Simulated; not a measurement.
# NHCl (quartet): the correlation ladder at distance Cl1–H2 along a hydrogen transfer = 1.414 Å, 6-31G

How much of the correlation energy of NHCl (quartet) does each wave-function method recover here?

The runs use an electronic-structure code, Gaussian basis; 6-31G, core rule «outside noble gas», up to 6 orbitals frozen.

Plan: UHF; CCSD(T) on ROHF; CCSD(T) on UHF; BCCD(T) on ROHF; CISD; CCSDT(Q) on ROHF; CCSDT(Q) on UHF; CASSCF and MRCISD+Q, 5 electrons in 5 orbitals; CASSCF and NEVPT2, 5 electrons in 5 orbitals; CASSCF and MRCISD+Q, 13 electrons in 9 orbitals; CASSCF and NEVPT4(SD), 13 electrons in 9 orbitals; CASSCF and NEVPT2, 13 electrons in 9 orbitals.

## 1. What is computed

The geometry derives from fragments relaxed apart (PBE0/def2-TZVP) and kept rigid, so it is no stationary point. A hydrogen atom is moved between rigid fragments.

3 atoms, charge 0, spin multiplicity 4.

Atoms are counted from 1 here; the program's logs count them from 0.

Bond lengths: Cl1–H2 1.414 Å, H2–N3 1.220 Å. Angles: Cl1–H2–N3 180.0°.

In the tables R marks a restricted open-shell determinant and U an unrestricted one; 'pair' is the active space of 5 electrons in 5 orbitals; 'valence' is the active space of 13 electrons in 9 orbitals; energies count from the table's Hartree-Fock row.

## 2. UHF

Input file in.yaml:

```yaml
crystal:
  periodic: [false, false, false]
  atoms:
    - {symbol: Cl, position_ang: [0.000000, 0.000000, -1.349333]}
    - {symbol: H, position_ang: [0.000000, 0.000000, 0.064667]}
    - {symbol: N, position_ang: [0.000000, 0.000000, 1.284667]}
basis:
  gaussian: {orbitals: 6-31G}
magnetization: {spin_polarized: true, initial_magnetization: 3}
hamiltonian: {xc: hf}
output: {orbitals: {seedname: orbitals}}
```

Started as:

```
$ dft run in.yaml --threads 1 --pin off --events-out ev --progress --plain --max-ram 3968MiB --backend cpu
```

Standard output:

```text
Functional definition: HF
  name "HF"
  cite "Fock, Z. Phys. 61, 126 (1930) doi:10.1007/BF01340294"
  parent pbe
  exchange = exact_x
  correlation = 0
304 factors; integrals over basis functions are off by at most 2.7e-4 eV
mean field evaluation 1: about -13995.6029 eV, gradient 1.1e1 eV
mean field evaluation 2: about -13995.6262 eV, gradient 1.1e1 eV
mean field evaluation 4: about -13996.7733 eV, gradient 1.8e0 eV
mean field evaluation 8: about -13996.8248 eV, gradient 1.5e-1 eV
mean field -13996.82559380 eV, -514.3738531832 hartree, gradient 2.1e-5 eV, S^2 3.779788; 0 other end points of the search recorded, 0 dependent functions left out
reference -13996.82559380 eV, -514.3738531832 hartree; 14, 11 occupied and 10, 13 virtual orbitals, 304 factors
Total energy: -13996.82559380 eV, -514.3738531832 hartree
```

It took 0.15 s on 1 thread of AMD EPYC 7R13, shared host.

From the report: ⟨S²⟩ of the determinant 3.780 (pure quartet: 3.75).

## 3. CCSD(T) on ROHF

in.yaml, as its differences from that of step 2:

```diff
@@ -8,4 +8,4 @@
   gaussian: {orbitals: 6-31G}
-magnetization: {spin_polarized: true, initial_magnetization: 3}
-hamiltonian: {xc: hf}
-output: {orbitals: {seedname: orbitals}}
+magnetization: {spin_polarized: false, initial_magnetization: 3}
+correlation: {method: ccsd_t, electrons: outside_noble_gas}
+output: {forces: true}
```

Launched as before.

Standard output, shortened:

```text
Functional definition: HF
  name "HF"
  cite "Fock, Z. Phys. 61, 126 (1930) doi:10.1007/BF01340294"
  parent pbe
[...]
304 factors; integrals over basis functions are off by at most 2.7e-4 eV
[...]
mean field -13996.57071287 eV, -514.3644864815 hartree, gradient 2.5e-6 eV, S^2 3.750000; 3 other end points of the search recorded, 0 dependent functions left out
[...]
determinant -13996.57071287 eV, -514.3644864815 hartree, with singles and doubles -13999.63396579 eV, -514.4770589500 hartree
determinant -13993.76666011 eV, -514.2614394432 hartree, with singles and doubles -13996.71587400 eV, -514.3698210546 hartree
6 core orbitals not correlated: weight in the atoms' cores, before any rotation towards them, 1.000 or more for the frozen orbitals, at most 0.000 for the correlated occupied ones
reference -13996.57071287 eV, -514.3644864815 hartree; 8, 5 occupied and 10, 13 virtual orbitals, 304 factors
second order -2.36223521 eV of doubles, -0.12794175 eV of singles
cycle   1  -3.06329551 eV  change   -4.3e-5 eV  update   7.0e-4
[...]
cycle   8  -3.06363058 eV  change    8.5e-7 eV  update   1.0e-6
perturbative correction -0.04387292 eV, -0.0016123001 hartree
[...]
Total energy: -13999.67821636 eV, -514.4786851287 hartree
Atom 0 at     0.000000     0.000000    -1.349333 Å, force     0.000000     0.000000    -1.719474 eV/Å
Atom 1 at     0.000000     0.000000     0.064667 Å, force     0.000000    -0.000000    -0.966304 eV/Å
Atom 2 at     0.000000     0.000000     1.284667 Å, force     0.000000    -0.000000     2.685778 eV/Å
Dipole moment:     0.000000     0.000000     0.424649 e Å
```

Wall time 0.84 s (1 thread of AMD EPYC 7R13, shared host).

From the report: correlation -3.1075 eV; T1 0.032; largest double amplitude 0.07.

## 4. CCSD(T) on UHF

in.yaml, as its differences from that of step 3:

```diff
@@ -8,3 +8,3 @@
   gaussian: {orbitals: 6-31G}
-magnetization: {spin_polarized: false, initial_magnetization: 3}
+magnetization: {spin_polarized: true, initial_magnetization: 3}
 correlation: {method: ccsd_t, electrons: outside_noble_gas}
```

Launched as before.

Standard output, shortened:

```text
Functional definition: HF
  name "HF"
  cite "Fock, Z. Phys. 61, 126 (1930) doi:10.1007/BF01340294"
  parent pbe
[...]
304 factors; integrals over basis functions are off by at most 2.7e-4 eV
[...]
mean field -13996.82559380 eV, -514.3738531832 hartree, gradient 9.9e-6 eV, S^2 3.779787; 1 other end points of the search recorded, 0 dependent functions left out
determinant -13996.82559380 eV, -514.3738531832 hartree, with singles and doubles -13999.63963466 eV, -514.4772672770 hartree
determinant -13993.88245983 eV, -514.2656950047 hartree, with singles and doubles -13996.71718760 eV, -514.3698693287 hartree
6 core orbitals not correlated: weight in the atoms' cores, before any rotation towards them, 1.000 or more for the frozen orbitals, at most 0.000 for the correlated occupied ones
reference -13996.82559380 eV, -514.3738531832 hartree; 8, 5 occupied and 10, 13 virtual orbitals, 304 factors
second order -2.29241181 eV of doubles, -0.00000000 eV of singles
cycle   1  -2.81404894 eV  change   -8.1e-6 eV  update   7.4e-4
[...]
cycle   8  -2.81426928 eV  change    1.3e-6 eV  update   1.6e-6
perturbative correction -0.03983923 eV, -0.0014640647 hartree
[...]
Total energy: -13999.67970232 eV, -514.4787397365 hartree
Atom 0 at     0.000000     0.000000    -1.349333 Å, force     0.000000     0.000000    -1.722253 eV/Å
Atom 1 at     0.000000     0.000000     0.064667 Å, force     0.000000     0.000000    -0.964580 eV/Å
Atom 2 at     0.000000     0.000000     1.284667 Å, force    -0.000000    -0.000000     2.686833 eV/Å
Dipole moment:     0.000000    -0.000000     0.424608 e Å
```

Run time: 0.66 s. Hardware: 1 thread of AMD EPYC 7R13, shared host.

From the report: ⟨S²⟩ of the determinant 3.780 (pure quartet: 3.75); correlation -2.8541 eV; T1 0.017; largest double amplitude 0.07.

## 5. BCCD(T) on ROHF

in.yaml, as its differences from that of step 4:

```diff
@@ -8,4 +8,3 @@
   gaussian: {orbitals: 6-31G}
-magnetization: {spin_polarized: true, initial_magnetization: 3}
-correlation: {method: ccsd_t, electrons: outside_noble_gas}
-output: {forces: true}
+magnetization: {spin_polarized: false, initial_magnetization: 3}
+correlation: {method: bccd_t, electrons: outside_noble_gas}
```

Same command.

Standard output, shortened:

```text
Functional definition: HF
  name "HF"
  cite "Fock, Z. Phys. 61, 126 (1930) doi:10.1007/BF01340294"
  parent pbe
[...]
304 factors; integrals over basis functions are off by at most 2.7e-4 eV
[...]
mean field -13996.57071287 eV, -514.3644864815 hartree, gradient 2.5e-6 eV, S^2 3.750000; 3 other end points of the search recorded, 0 dependent functions left out
[...]
determinant -13996.57071287 eV, -514.3644864815 hartree, with singles and doubles -13999.63396579 eV, -514.4770589500 hartree
determinant -13993.76666011 eV, -514.2614394432 hartree, with singles and doubles -13996.71587400 eV, -514.3698210546 hartree
6 core orbitals not correlated: weight in the atoms' cores, before any rotation towards them, 1.000 or more for the frozen orbitals, at most 0.000 for the correlated occupied ones
reference -13996.57071287 eV, -514.3644864815 hartree; 8, 5 occupied and 10, 13 virtual orbitals, 304 factors
second order -2.36223521 eV of doubles, -0.12794175 eV of singles
cycle   1  -3.06536625 eV  change   -2.1e-3 eV  update   1.4e-2
[...]
cycle   9  -3.05670930 eV  change   -3.0e-6 eV  update   9.3e-6
perturbative correction -0.04912757 eV, -0.0018054048 hartree
Total energy: -13999.67654973 eV, -514.4786238811 hartree
```

Wall time 0.72 s (1 thread of AMD EPYC 7R13, shared host).

From the report: correlation -3.1058 eV; largest double amplitude 0.07.

## 6. CISD

in.yaml, as its differences from that of step 5:

```diff
@@ -9,2 +9,2 @@
 magnetization: {spin_polarized: false, initial_magnetization: 3}
-correlation: {method: bccd_t, electrons: outside_noble_gas}
+correlation: {active_space: {ras: {orbitals: [5, 3, 10], electrons: 13, max_holes: 2, max_particles: 2}, fixed_orbitals: true}}
```

Launched as before.

Standard output:

```text
Functional definition: HF
  name "HF"
  cite "Fock, Z. Phys. 61, 126 (1930) doi:10.1007/BF01340294"
  parent pbe
  exchange = exact_x
  correlation = 0
304 factors; integrals over basis functions are off by at most 2.7e-4 eV
mean field evaluation 1: about -13995.2008 eV, gradient 1.5e1 eV
mean field evaluation 2: about -13995.2165 eV, gradient 1.5e1 eV
mean field evaluation 4: about -13996.4819 eV, gradient 2.3e0 eV
mean field evaluation 8: about -13996.5638 eV, gradient 6.3e-1 eV
mean field evaluation 16: about -13996.5707 eV, gradient 2.4e-6 eV
mean field evaluation 32: about -13993.8993 eV, gradient 1.2e0 eV
mean field -13996.57071287 eV, -514.3644864815 hartree, gradient 2.5e-6 eV, S^2 3.750000; 3 other end points of the search recorded, 0 dependent functions left out
reference -13996.57071287 eV, -514.3644864815 hartree; 14, 11 occupied and 10, 13 virtual orbitals, 304 factors
state -13999.51068872 eV, -514.4725286013 hartree
Total energy: -13999.51068872 eV, -514.4725286013 hartree
```

Run time: 1.6 s. Hardware: 1 thread of AMD EPYC 7R13, shared host.

From the report: 8,776 determinants.

## 7. CCSDT(Q) on ROHF

in.yaml, as its differences from that of step 6:

```diff
@@ -9,2 +9,2 @@
 magnetization: {spin_polarized: false, initial_magnetization: 3}
-correlation: {active_space: {ras: {orbitals: [5, 3, 10], electrons: 13, max_holes: 2, max_particles: 2}, fixed_orbitals: true}}
+correlation: {method: ccsdt_q, electrons: outside_noble_gas}
```

Launched as before.

Standard output, shortened:

```text
Functional definition: HF
  name "HF"
  cite "Fock, Z. Phys. 61, 126 (1930) doi:10.1007/BF01340294"
  parent pbe
[...]
477 factors; integrals over basis functions are off by at most 1.0e-7 eV
[...]
mean field -13996.57082654 eV, -514.3644906587 hartree, gradient 2.5e-6 eV, S^2 3.750000; 3 other end points of the search recorded, 0 dependent functions left out
[...]
determinant -13996.57082654 eV, -514.3644906587 hartree, with singles and doubles -13999.63406273 eV, -514.4770625125 hartree
determinant -13993.76677620 eV, -514.2614437095 hartree, with singles and doubles -13996.71599031 eV, -514.3698253292 hartree
6 core orbitals not correlated: weight in the atoms' cores, before any rotation towards them, 1.000 or more for the frozen orbitals, at most 0.000 for the correlated occupied ones
reference -13996.57082654 eV, -514.3644906587 hartree; 8, 5 occupied and 10, 13 virtual orbitals, 477 factors
second order -2.36226353 eV of doubles, -0.12793981 eV of singles
cycle   1  -2.83216161 eV  change   -3.4e-1 eV  update   6.7e-2
[...]
cycle  16  -3.11784751 eV  change   -8.2e-7 eV  update   1.2e-6
perturbative correction -0.00198471 eV, -0.0000729366 hartree
Total energy: -13999.69065875 eV, -514.4791423779 hartree
```

Wall time 4.3 s (1 thread of AMD EPYC 7R13, shared host).

From the report: correlation -3.1198 eV; T1 0.032; largest double amplitude 0.08.

## 8. CCSDT(Q) on UHF

in.yaml, as its differences from that of step 7:

```diff
@@ -8,3 +8,3 @@
   gaussian: {orbitals: 6-31G}
-magnetization: {spin_polarized: false, initial_magnetization: 3}
+magnetization: {spin_polarized: true, initial_magnetization: 3}
 correlation: {method: ccsdt_q, electrons: outside_noble_gas}
```

Launched as before.

Standard output, shortened:

```text
Functional definition: HF
  name "HF"
  cite "Fock, Z. Phys. 61, 126 (1930) doi:10.1007/BF01340294"
  parent pbe
[...]
477 factors; integrals over basis functions are off by at most 1.0e-7 eV
[...]
mean field -13996.82570183 eV, -514.3738571531 hartree, gradient 9.9e-6 eV, S^2 3.779787; 1 other end points of the search recorded, 0 dependent functions left out
determinant -13996.82570183 eV, -514.3738571531 hartree, with singles and doubles -13999.63973153 eV, -514.4772708371 hartree
determinant -13993.88257070 eV, -514.2656990789 hartree, with singles and doubles -13996.71730385 eV, -514.3698736007 hartree
6 core orbitals not correlated: weight in the atoms' cores, before any rotation towards them, 1.000 or more for the frozen orbitals, at most 0.000 for the correlated occupied ones
reference -13996.82570183 eV, -514.3738571531 hartree; 8, 5 occupied and 10, 13 virtual orbitals, 477 factors
second order -2.29243690 eV of doubles, -0.00000000 eV of singles
cycle   1  -2.61600516 eV  change   -3.2e-1 eV  update   5.5e-2
[...]
cycle  17  -2.86462596 eV  change   -5.2e-7 eV  update   6.3e-7
perturbative correction -0.00238587 eV, -0.0000876792 hartree
Total energy: -13999.69271367 eV, -514.4792178947 hartree
```

It took 3.6 s on 1 thread of AMD EPYC 7R13, shared host.

From the report: ⟨S²⟩ of the determinant 3.780 (pure quartet: 3.75); correlation -2.8670 eV; T1 0.016; largest double amplitude 0.08.

(Continued in part 2 of 2.)
